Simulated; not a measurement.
With DFT-r²SCAN+D4 with PAW potentials, Mo in the bcc (W type) structure (Im-3m) relaxes to a = 3.144 Å.

Electronic character: metallic (no gap).

Measured, for comparison: a (Å) 3.141 [static lattice; 0 K; as given in Daniel Mejia-Rodriguez, S. B. Trickey, Physical review. B. (2018), arXiv:1807.09216] against 3.144. The calculation is for a static lattice.

Symmetry was held in the r²SCAN+D4 relaxation. No spin polarisation was allowed. The pairwise dispersion correction was not fitted to metals. Spin–orbit coupling is left out wherever it is not named.

Potentials: the earlier of the program's two PAW sets. The files were generated under PBE; for other functionals the program regenerates the frozen cores, and for LDA and PBEsol the local potential too.
